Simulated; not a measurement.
Question: C (diamond, Fd-3m) is relaxed with plane-wave PAW PBEsol. What lattice parameters of the conventional cell result?

Answer: a = 3.554 Å.

Question: Is it a metal or does it have a gap at this level?

Answer: A gap of 4.03 eV, indirect.

Measured, for comparison: gap (eV) 5.48 [0 K or low temperature; as given in arXiv:1206.3780] against 4.03; HSE06 5.31; a (Å) 3.553 [static lattice; 0 K; as given in Daniel Mejia-Rodriguez, S. B. Trickey, Physical review. B. (2018), arXiv:1807.09216] against 3.554. The calculation is for a static lattice.

Symmetry was held in the PBEsol relaxation.

Potentials: the earlier of the program's two PAW sets. The files were generated under PBE; for other functionals the program regenerates the frozen cores, and for LDA and PBEsol the local potential too.
